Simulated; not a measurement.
SnSe2 (CdI2 type): measured values beside static-lattice DFT from the program (plane waves, PAW), each functional on its own relaxed cell.

Basis and source of the measured values:
- c: temperature not stated; as given in Joseph M. Gonzalez, Ivan I. Oleynik, Physical review. B. (2016), arXiv:1609.04381
- gap: indirect; temperature not stated; as given in Joseph M. Gonzalez, Ivan I. Oleynik, Physical review. B. (2016), arXiv:1609.04381
- ΔH_f: room temperature; 298 K; as given in Yubo Zhang, Daniil A. Kitchaev, Julia Yang et al., npj Computational Materials (2018), doi:10.1038/s41524-018-0065-z

```
quantity        measured  LDA  r²SCAN+D4
--------------  --------  ---  ---------
c (Å)              6.140    ?      6.285
gap (eV)            0.98    ?       0.96
ΔH_f (eV/atom)     -0.43    ?      -0.44
```

Some entries are withheld; supply them.


- c (Å), LDA: 5.890
- gap (eV), LDA: 0.15
- ΔH_f (eV/atom), LDA: -0.33

Where the basis is not the static lattice, differences also hold thermal and zero-point effects, which the calculations leave out.

Weakly bound layers, chains or molecules computed without a dispersion correction, so cells and soft constants are ill determined: SnSe2, CdI2 type with LDA. All cells were relaxed under the symmetry of their starts (and spin orders); stability against distortions was not tested throughout. Scalar-relativistic: spin–orbit coupling is off unless named, which matters more the heavier the elements.

Potentials: the later of the program's two PAW sets.

The program is a plane-wave DFT code.

Formation energies count from the lowest solids of the elements computed at the same level, not from gases.
